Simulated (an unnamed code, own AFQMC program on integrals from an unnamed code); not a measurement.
# BC+ (singlet): AFQMC on the coupled-cluster ladder, cc-pVDZ, part 2 of 3

unnamed code, Gaussian basis, and an in-house AFQMC program on its integrals; all values are calculated; cc-pVDZ, frozen cores. The steps go on from the part before.

**16. Phaseless AFQMC, single-determinant trial on RHF**

It reads the integrals that the CCSD(T) run on this determinant wrote.

The run is started by

```
$ afqmc ham --method phaseless --trial hf --walkers 380 --populations 1 --least-time 40 --time-step 0.005 --steps-per-block 20 --equilibration-blocks 112 --max-blocks 600 --target-error 0.00087 --factor-cut 1e-05 --seed 2231 --taylor-order 6
```

The program printed:

```text
orbitals 26  electrons 3 3  factors 182 of 266
reference energy -61.84728384 Eh
CCSD correlation -0.21337734 Eh in 17 cycles, weight of the determinant in the CISD state 0.7770
energy of the start -61.847284 Eh
 block  time / (1/Eh)  mean weight  energy / Eh
     1     0.100  0.9996  -61.876200
     2     0.200  1.0012  -61.899664
     3     0.300  1.0013  -61.920582
     4     0.400  1.0013  -61.936628
     5     0.500  1.0015  -61.952280
     6     0.600  1.0006  -61.958433
     7     0.700  1.0010  -61.968661
     8     0.800  1.0003  -61.978534
     9     0.900  1.0004  -61.985921
    10     1.000  1.0008  -61.989679
    18     1.800  1.0002  -62.042229
    35     3.500  0.9997  -62.053404
    52     5.200  0.9997  -62.079179
    69     6.900  1.0008  -62.077138
    86     8.600  1.0010  -62.066674
   103    10.300  1.0000  -62.048533
   120    12.000  0.9999  -62.099587
   137    13.700  1.0001  -62.088361
   154    15.400  0.9999  -62.084669
   171    17.100  0.9999  -62.075155
   188    18.800  1.0003  -62.082218
   205    20.500  0.9984  -62.064933
   222    22.200  1.0007  -62.041176
   239    23.900  1.0001  -62.040781
   256    25.600  1.0003  -62.057937
   273    27.300  0.9992  -62.062414
   290    29.000  0.9995  -62.039711
   307    30.700  0.9993  -62.059474
   324    32.400  0.9997  -62.070312
   341    34.100  0.9993  -62.056956
   358    35.800  0.9989  -62.069523
   375    37.500  1.0006  -62.085395
   392    39.200  1.0004  -62.071624
   409    40.900  0.9985  -62.053570
   426    42.600  1.0001  -62.070778
   443    44.300  0.9998  -62.091195
   460    46.000  0.9986  -62.046855
   477    47.700  1.0007  -62.042091
   494    49.400  0.9993  -62.055325
   511    51.100  0.9992  -62.051023
   528    52.800  0.9994  -62.054085
   545    54.500  1.0004  -62.101530
   562    56.200  1.0005  -62.057896
   579    57.900  0.9996  -62.055996
   596    59.600  1.0006  -62.063037
   613    61.300  0.9992  -62.047128
   630    63.000  1.0005  -62.047870
   647    64.700  1.0009  -62.055058
   664    66.400  0.9999  -62.066221
   681    68.100  1.0003  -62.058452
   698    69.800  0.9995  -62.091396
blocks merged  error / Eh  count
     1  0.000932  600
     2  0.001231  300
     4  0.001562  150
     8  0.001994  75
    16  0.002414  37
    32  0.002895  18
    64  0.003432  9
energy -62.067059 +/- 0.002895 Eh
```

Energy -1688.9307 ± 0.0788 eV. The run doesn't count as converged. Caveats: constraint bias not in the error; error above the target.

**17. Free-projection AFQMC, CISD trial on RHF**

It reads the integrals that the CCSD(T) run on this determinant wrote.

The run is started by

```
$ afqmc ham --method free --trial cisd --walkers 190 --time-step 0.03 --max-blocks 80 --target-error 0.00029 --factor-cut 1e-05 --seed 4385 --times 0,0.3,0.6,1.2,1.8,2.4,3.6,4.8,6 --taylor-order 8
```

The program printed:

```text
orbitals 26  electrons 3 3  factors 182 of 266
reference energy -61.84728384 Eh
CCSD correlation -0.21337734 Eh in 17 cycles, weight of the determinant in the CISD state 0.7770
repeat  energy at the last time / Eh  error
    10  -62.073232  0.002159
    20  -62.072471  0.001360
    30  -62.074296  0.001528
    40  -62.076039  0.001350
    50  -62.076748  0.001287
    60  -62.076648  0.001171
    70  -62.076940  0.001336
    80  -62.076897  0.001216
time / (1/Eh)  energy / Eh  error  mean overlap
  0.00  -62.060560  0.000308  1.2906
  0.30  -62.068256  0.000380  1.2945
  0.60  -62.072437  0.000352  1.2994
  1.20  -62.075787  0.000429  1.3130
  1.80  -62.077135  0.000477  1.3235
  2.40  -62.078067  0.000486  1.3339
  3.60  -62.078873  0.000755  1.3650
  4.80  -62.078624  0.000908  1.3940
  6.00  -62.076897  0.001216  1.4482
energy -62.076897 +/- 0.001216 Eh
```

Energy -1689.1984 ± 0.0331 eV. The run doesn't count as converged. Caveats: remainder of the start not in the error; error above the target.

**18. Phaseless AFQMC, CISD trial on RHF (settings varied)**

It reads the integrals that the CCSD(T) run on this determinant wrote.

The run is started by

```
$ afqmc ham --method phaseless --trial cisd --walkers 40 --populations 1 --least-time 40 --time-step 0.01 --steps-per-block 10 --equilibration-blocks 60 --max-blocks 600 --target-error 0.00058 --factor-cut 0.001 --seed 1963 --release-times 0.2,0.4 --release-step 0.02 --release-every 10 --taylor-order 6
```

The program printed:

```text
orbitals 26  electrons 3 3  factors 132 of 266
reference energy -61.84728384 Eh
CCSD correlation -0.21338830 Eh in 17 cycles, weight of the determinant in the CISD state 0.7770
energy of the start -62.060672 Eh
 block  time / (1/Eh)  mean weight  energy / Eh
     1     0.100  0.9996  -62.059289
     2     0.200  1.0025  -62.059053
     3     0.300  0.9957  -62.059178
     4     0.400  1.0033  -62.059156
     5     0.500  1.0013  -62.059634
     6     0.600  0.9981  -62.061045
     7     0.700  0.9988  -62.066274
     8     0.800  0.9989  -62.067855
     9     0.900  1.0007  -62.066682
    10     1.000  1.0006  -62.064670
    17     1.700  1.0039  -62.073287
    33     3.300  0.9997  -62.075905
    49     4.900  0.9988  -62.082357
    65     6.500  0.9981  -62.065928
    81     8.100  1.0043  -62.082376
    97     9.700  0.9944  -62.074851
   113    11.300  0.9964  -62.075141
   129    12.900  0.9978  -62.073057
   145    14.500  0.9881  -62.055621
   161    16.100  0.9934  -62.076781
   177    17.700  0.9974  -62.072841
   193    19.300  0.9966  -62.067045
   209    20.900  0.9996  -62.068290
   225    22.500  0.9990  -62.081956
   241    24.100  0.9941  -62.102180
   257    25.700  1.0035  -62.077019
   273    27.300  0.9972  -62.067016
   289    28.900  1.0022  -62.079365
   305    30.500  0.9972  -62.075575
   321    32.100  0.9988  -62.069277
   337    33.700  1.0015  -62.075273
   353    35.300  0.9995  -62.064979
   369    36.900  1.0008  -62.082510
   385    38.500  1.0071  -62.085301
   401    40.100  1.0048  -62.060406
   417    41.700  0.9975  -62.066761
   433    43.300  0.9974  -62.062295
   449    44.900  1.0009  -62.078185
   465    46.500  0.9998  -62.071286
   481    48.100  0.9988  -62.084694
   497    49.700  0.9976  -62.071776
   513    51.300  1.0004  -62.075299
   529    52.900  1.0023  -62.067137
   545    54.500  1.0024  -62.066398
   561    56.100  0.9998  -62.067857
   577    57.700  1.0037  -62.064810
   593    59.300  1.0031  -62.069044
   609    60.900  0.9983  -62.053820
   625    62.500  0.9946  -62.073809
   641    64.100  1.0021  -62.065953
   657    65.700  0.9982  -62.092234
blocks merged  error / Eh  count
     1  0.000462  600
     2  0.000603  300
     4  0.000774  150
     8  0.000952  75
    16  0.001090  37
    32  0.001265  18
    64  0.001353  9
released: time / (1/Eh)  energy / Eh  error  mean overlap
  0.20  -62.076521  0.001537  0.9889
  0.40  -62.075962  0.001416  1.0010
energy -62.073782 +/- 0.001265 Eh
```

Energy -1689.1137 ± 0.0344 eV. Caveats: constraint bias not in the error; error above the target.

**19. UHF**

File in.yaml:

```yaml
crystal:
  periodic: [false, false, false]
  atoms:
    - {symbol: B, position_ang: [0.000000, 0.000000, 0.000000]}
    - {symbol: C, position_ang: [0.000000, 0.000000, 1.528200]}
basis:
  gaussian: {orbitals: cc-pVDZ}
total_charge: 1
magnetization: {spin_polarized: true, initial_magnetization: 0}
hamiltonian: {xc: hf}
output: {orbitals: {seedname: orbitals}}
```

The run is started by

```
$ dft run in.yaml --threads 1 --pin off --events-out ev --progress --plain --max-ram 1843MiB
```

The program printed, cut to the lines that bear on the results:

```text
Functional definition: HF
  name "HF"
  cite "Fock, Z. Phys. 61, 126 (1930) doi:10.1007/BF01340294"
  parent pbe
[...]
266 factors; integrals over basis functions are off by at most 1.3e-3 eV
[...]
mean field -1686.07499426 eV, -61.9621131764 hartree, gradient 1.7e-6 eV, S^2 1.753159; 12 other end points of the search recorded, 0 dependent functions left out
reference -1686.07499426 eV, -61.9621131764 hartree; 5, 5 occupied and 23, 23 virtual orbitals, 266 factors
Total energy: -1686.07499426 eV, -61.9621131764 hartree
```

Wall time 0.54 s (1 thread of Arm Neoverse V1, shared host).

From the report: ⟨S²⟩ of the determinant 1.753 (pure singlet: 0.00). The determinant is far from a pure spin state, so its energy mixes those of several spin states (harmless only where they are near-degenerate, as at dissociation).

**20. CCSD(T) on UHF**

Changes to in.yaml since step 19:

```diff
@@ -9,3 +9,2 @@
 magnetization: {spin_polarized: true, initial_magnetization: 0}
-hamiltonian: {xc: hf}
-output: {orbitals: {seedname: orbitals}}
+correlation: {method: ccsd_t, electrons: outside_noble_gas, hamiltonian_folder: ham}
```

Launched as before.

The program printed, cut to the lines that bear on the results:

```text
Functional definition: HF
  name "HF"
  cite "Fock, Z. Phys. 61, 126 (1930) doi:10.1007/BF01340294"
  parent pbe
[...]
266 factors; integrals over basis functions are off by at most 1.3e-3 eV
[...]
mean field -1686.07499426 eV, -61.9621131764 hartree, gradient 1.5e-6 eV, S^2 1.753160; 26 other end points of the search recorded, 0 dependent functions left out
determinant -1686.07499426 eV, -61.9621131764 hartree, with singles and doubles -1689.30494422 eV, -62.0808116480 hartree
[...]
second order -2.29477386 eV of doubles, -0.00000000 eV of singles
cycle   1  -3.49274225 eV  change    4.7e-6 eV  update   3.9e-6
[...]
cycle   5  -3.49272288 eV  change    3.8e-6 eV  update   7.8e-7
perturbative correction -0.32328111 eV, -0.0118803617 hartree
WARN: the results are in doubt because among natural orbitals full CI differs from the method by +0.826 eV
Total energy: -1689.82797116 eV, -62.1000325336 hartree
In doubt: among natural orbitals full CI differs from the method by +0.826 eV
```

Wall time 3.8 s (1 thread of Arm Neoverse V1, shared host).

From the report: ⟨S²⟩ of the determinant 1.910 (pure singlet: 0.00); correlation -3.8160 eV; T1 0.079; largest double amplitude 0.21. The determinant is far from a pure spin state, so its energy mixes those of several spin states (harmless only where they are near-degenerate, as at dissociation). The program marks this result as in doubt; its last lines say why.

This run also writes the integrals to the folder ham.

**21. Full CI in the symmetry of the determinant**

File in.yaml:

```yaml
crystal:
  periodic: [false, false, false]
  atoms:
    - {symbol: B, position_ang: [0.000000, 0.000000, 0.000000]}
    - {symbol: C, position_ang: [0.000000, 0.000000, 1.528200]}
basis:
  gaussian: {orbitals: cc-pVDZ, occupation: {up: {"A1": 4, "B1": 1}, down: {"A1": 4, "B2": 1}}}
total_charge: 1
correlation: {method: fci, electrons: outside_noble_gas}
```

The command is unchanged.

The program printed:

```text
Functional definition: HF
  name "HF"
  cite "Fock, Z. Phys. 61, 126 (1930) doi:10.1007/BF01340294"
  parent pbe
  exchange = exact_x
  correlation = 0
493 factors; integrals over basis functions are off by at most 1.5e-7 eV
Error: restricted determinants cannot hold 1 alpha and 0 beta electrons in irrep 1 (counted from 0)
```

It took 0.12 s on 1 thread of Arm Neoverse V1, shared host.

The run was refused; it gives no energy for the table.

**22. CCSDT(Q) on UHF**

File in.yaml:

```yaml
crystal:
  periodic: [false, false, false]
  atoms:
    - {symbol: B, position_ang: [0.000000, 0.000000, 0.000000]}
    - {symbol: C, position_ang: [0.000000, 0.000000, 1.528200]}
basis:
  gaussian: {orbitals: cc-pVDZ}
total_charge: 1
magnetization: {spin_polarized: true, initial_magnetization: 0}
correlation: {method: ccsdt_q, electrons: outside_noble_gas}
```

The command is unchanged.

The program printed, cut to the lines that bear on the results:

```text
Functional definition: HF
  name "HF"
  cite "Fock, Z. Phys. 61, 126 (1930) doi:10.1007/BF01340294"
  parent pbe
[...]
493 factors; integrals over basis functions are off by at most 1.5e-7 eV
[...]
mean field -1686.07500823 eV, -61.9621136898 hartree, gradient 2.4e-6 eV, S^2 1.753162; 27 other end points of the search recorded, 0 dependent functions left out
determinant -1686.07500823 eV, -61.9621136898 hartree, with singles and doubles -1689.30495942 eV, -62.0808122068 hartree
[...]
second order -2.29477285 eV of doubles, -0.00000000 eV of singles
cycle   1  -2.77489078 eV  change   -4.8e-1 eV  update   8.1e-2
[...]
cycle   8  -4.25704706 eV  change    4.1e-7 eV  update   3.1e-7
perturbative correction -0.19594594 eV, -0.0072008803 hartree
WARN: the results are in doubt because among natural orbitals full CI differs from the method by +1.228 eV
Total energy: -1690.46497789 eV, -62.1234420992 hartree
In doubt: among natural orbitals full CI differs from the method by +1.228 eV
```

Wall time 18 s (1 thread of Arm Neoverse V1, shared host).

From the report: ⟨S²⟩ of the determinant 1.910 (pure singlet: 0.00); correlation -4.4530 eV; T1 0.139; largest double amplitude 0.77. The determinant is far from a pure spin state, so its energy mixes those of several spin states (harmless only where they are near-degenerate, as at dissociation). Mind the lines of doubt at the end of the log.

**23. CCSDTQ on UHF**

Changes to in.yaml since step 22:

```diff
@@ -9,2 +9,2 @@
 magnetization: {spin_polarized: true, initial_magnetization: 0}
-correlation: {method: ccsdt_q, electrons: outside_noble_gas}
+correlation: {method: ccsdtq, electrons: outside_noble_gas}
```

Same command.

The program printed, cut to the lines that bear on the results:

```text
Functional definition: HF
  name "HF"
  cite "Fock, Z. Phys. 61, 126 (1930) doi:10.1007/BF01340294"
  parent pbe
[...]
493 factors; integrals over basis functions are off by at most 1.5e-7 eV
[...]
mean field -1686.07500823 eV, -61.9621136898 hartree, gradient 2.4e-6 eV, S^2 1.753162; 27 other end points of the search recorded, 0 dependent functions left out
determinant -1686.07500823 eV, -61.9621136898 hartree, with singles and doubles -1689.30495942 eV, -62.0808122068 hartree
[...]
reference -1686.01198490 eV, -61.9597976250 hartree; 3, 3 occupied and 23, 23 virtual orbitals, 493 factors
second order -2.29477285 eV of doubles, -0.00000000 eV of singles
cycle   1  -2.77489078 eV  change   -4.8e-1 eV  update   8.1e-2
[...]
cycle  77  -4.38411075 eV  change    4.2e-7 eV  update   9.4e-8
WARN: the results are in doubt because among natural orbitals full CI differs from the method by +1.142 eV
Total energy: -1690.39609565 eV, -62.1209107233 hartree
In doubt: among natural orbitals full CI differs from the method by +1.142 eV
```

Run time: 2.2 min. Hardware: 1 thread of Arm Neoverse V1, shared host; peak memory 0.26 GiB.

From the report: ⟨S²⟩ of the determinant 1.910 (pure singlet: 0.00); correlation -4.3841 eV; T1 0.155; largest double amplitude 0.90. The determinant is far from a pure spin state, so its energy mixes those of several spin states (harmless only where they are near-degenerate, as at dissociation). Mind the lines of doubt at the end of the log.

**24. Phaseless AFQMC, CISD trial on UHF**

It reads the integrals that the CCSD(T) run on this determinant wrote.

The run is started by

```
$ afqmc ham --method phaseless --trial cisd --walkers 190 --populations 1 --least-time 40 --time-step 0.005 --steps-per-block 50 --equilibration-blocks 28 --max-blocks 300 --target-error 0.00029 --factor-cut 1e-05 --start spin_pure --seed 236 --release-times 0.24,0.51,0.99,1.62,2.4 --release-step 0.03 --release-every 4 --taylor-order 6
```

The program printed:

```text
orbitals 26  electrons 3 3  factors 182 of 266
reference energy -61.95979697 Eh
CCSD correlation -0.12835461 Eh in 27 cycles, weight of the determinant in the CISD state 0.7537
energy of the start -62.064167 Eh
 block  time / (1/Eh)  mean weight  energy / Eh
     1     0.250  0.9999  -62.065355
     2     0.500  0.9998  -62.067808
     3     0.750  0.9996  -62.068831
     4     1.000  1.0006  -62.072229
     5     1.250  1.0009  -62.072598
     6     1.500  0.9997  -62.073712
     7     1.750  0.9996  -62.074296
     8     2.000  1.0002  -62.077064
     9     2.250  1.0001  -62.076053
    10     2.500  1.0001  -62.077702
    17     4.250  1.0006  -62.077681
    25     6.250  0.9984  -62.082950
    33     8.250  0.9994  -62.079763
    41    10.250  1.0002  -62.073826
    49    12.250  1.0002  -62.074224
    57    14.250  1.0009  -62.082092
    65    16.250  1.0009  -62.090607
    73    18.250  1.0005  -62.083489
    81    20.250  1.0002  -62.079048
    89    22.250  1.0003  -62.079891
    97    24.250  1.0003  -62.080479
   105    26.250  1.0007  -62.081685
   113    28.250  1.0006  -62.078492
   121    30.250  0.9992  -62.083475
   129    32.250  0.9999  -62.082196
   137    34.250  0.9940  -62.078545
   145    36.250  0.9998  -62.077416
   153    38.250  1.0015  -62.082419
   161    40.250  1.0009  -62.079195
   169    42.250  1.0009  -62.079312
   177    44.250  0.9999  -62.080863
   185    46.250  1.0010  -62.081133
   193    48.250  0.9987  -62.078616
   201    50.250  1.0012  -62.075370
   209    52.250  1.0013  -62.079357
   217    54.250  0.9996  -62.080064
   225    56.250  1.0004  -62.075430
   233    58.250  0.9979  -62.079029
   241    60.250  1.0000  -62.085094
   249    62.250  1.0006  -62.080425
   257    64.250  0.9982  -62.081490
   265    66.250  1.0010  -62.073923
   273    68.250  1.0002  -62.082382
   281    70.250  1.0001  -62.083992
   289    72.250  1.0010  -62.076527
   297    74.250  1.0002  -62.083507
   305    76.250  1.0012  -62.080715
   313    78.250  1.0016  -62.079621
   321    80.250  1.0018  -62.081570
blocks merged  error / Eh  count
     1  0.000217  300
     2  0.000271  150
     4  0.000330  75
     8  0.000388  37
    16  0.000484  18
    32  0.000431  9
released: time / (1/Eh)  energy / Eh  error  mean overlap
  0.24  -62.080340  0.000467  1.0000
  0.51  -62.080674  0.000453  1.0029
  0.99  -62.081977  0.000688  1.0036
  1.62  -62.082730  0.000753  1.0046
  2.40  -62.083091  0.000928  1.0173
energy -62.079328 +/- 0.000484 Eh
```

Energy -1689.2646 ± 0.0132 eV. Caveats: constraint bias not in the error; error above the target; large difference.

**25. Phaseless AFQMC, single-determinant trial on UHF**

It reads the integrals that the CCSD(T) run on this determinant wrote.

The run is started by

```
$ afqmc ham --method phaseless --trial hf --walkers 380 --populations 1 --least-time 40 --time-step 0.005 --steps-per-block 20 --equilibration-blocks 112 --max-blocks 600 --target-error 0.00087 --factor-cut 1e-05 --start spin_pure --seed 2231 --taylor-order 6
```

The program printed:

```text
orbitals 26  electrons 3 3  factors 182 of 266
reference energy -61.95979697 Eh
CCSD correlation -0.12835461 Eh in 27 cycles, weight of the determinant in the CISD state 0.7537
energy of the start -61.949700 Eh
 block  time / (1/Eh)  mean weight  energy / Eh
     1     0.100  0.9990  -61.971409
     2     0.200  1.0005  -61.987635
     3     0.300  1.0008  -62.002976
     4     0.400  1.0007  -62.015411
     5     0.500  1.0009  -62.025893
     6     0.600  1.0005  -62.029713
     7     0.700  1.0004  -62.037589
     8     0.800  1.0003  -62.045303
     9     0.900  1.0005  -62.049057
    10     1.000  1.0004  -62.049669
    13     1.300  1.0003  -62.066701
    25     2.500  0.9996  -62.069514
    37     3.700  1.0002  -62.072130
    49     4.900  0.9996  -62.079882
    61     6.100  1.0001  -62.068813
    73     7.300  0.9993  -62.077849
    85     8.500  0.9997  -62.070144
    97     9.700  0.9996  -62.076008
   109    10.900  0.9996  -62.070016
   121    12.100  1.0014  -62.088968
   133    13.300  0.9996  -62.084515
   145    14.500  1.0009  -62.075694
   157    15.700  1.0002  -62.075095
   169    16.900  1.0009  -62.073312
   181    18.100  1.0018  -62.085485
   193    19.300  1.0008  -62.076207
   205    20.500  0.9989  -62.063110
   217    21.700  1.0000  -62.069165
   229    22.900  1.0009  -62.067553
   241    24.100  1.0003  -62.072512
   253    25.300  0.9998  -62.069412
   265    26.500  1.0002  -62.062311
   277    27.700  1.0005  -62.070028
   289    28.900  1.0000  -62.059641
   301    30.100  0.9988  -62.068932
   313    31.300  1.0002  -62.073073
   325    32.500  0.9997  -62.077205
   337    33.700  0.9998  -62.071785
   349    34.900  0.9986  -62.073548
   361    36.100  1.0015  -62.081550
   373    37.300  1.0005  -62.088150
   385    38.500  1.0007  -62.080642
   397    39.700  1.0018  -62.063945
   409    40.900  0.9993  -62.063528
   421    42.100  1.0004  -62.075809
   433    43.300  0.9996  -62.063556
   445    44.500  1.0012  -62.079686
   457    45.700  1.0004  -62.072138
   469    46.900  1.0001  -62.077282
   481    48.100  0.9980  -62.062580
   493    49.300  1.0010  -62.089316
   505    50.500  0.9978  -62.061066
blocks merged  error / Eh  count
     1  0.000387  400
     2  0.000510  200
     4  0.000636  100
     8  0.000760  50
    16  0.000826  25
    32  0.000794  12
energy -62.072602 +/- 0.000826 Eh
```

Hardware: 1 thread of Arm Neoverse V1, shared host.

Energy -1689.0815 ± 0.0225 eV. Caveats: constraint bias not in the error; large difference.

**26. Free-projection AFQMC, CISD trial on UHF**

It reads the integrals that the CCSD(T) run on this determinant wrote.

The run is started by

```
$ afqmc ham --method free --trial cisd --walkers 190 --time-step 0.03 --max-blocks 80 --target-error 0.00029 --factor-cut 1e-05 --seed 4385 --times 0,0.3,0.6,1.2,1.8,2.4,3.6,4.8,6 --taylor-order 8
```

The program printed:

```text
orbitals 26  electrons 3 3  factors 182 of 266
reference energy -61.95979697 Eh
CCSD correlation -0.12835461 Eh in 27 cycles, weight of the determinant in the CISD state 0.7537
repeat  energy at the last time / Eh  error
    10  -62.106723  0.001723
    20  -62.107552  0.001045
    30  -62.107084  0.000852
    40  -62.106934  0.000685
    50  -62.107128  0.000768
    60  -62.107036  0.000701
    70  -62.107012  0.000695
    80  -62.106856  0.000646
time / (1/Eh)  energy / Eh  error  mean overlap
  0.00  -62.088097  0.000077  1.3277
  0.30  -62.094815  0.000108  1.3292
  0.60  -62.098046  0.000148  1.3378
  1.20  -62.101827  0.000195  1.3407
  1.80  -62.103563  0.000217  1.3533
  2.40  -62.104789  0.000242  1.3610
  3.60  -62.106444  0.000368  1.3766
  4.80  -62.106924  0.000500  1.3964
  6.00  -62.106856  0.000646  1.4357
energy -62.106856 +/- 0.000646 Eh
```

Energy -1690.0136 ± 0.0176 eV. Caveats: remainder of the start not in the error; start is not spin pure; error above the target; large difference.

(Part 2 of 3 ends here.)
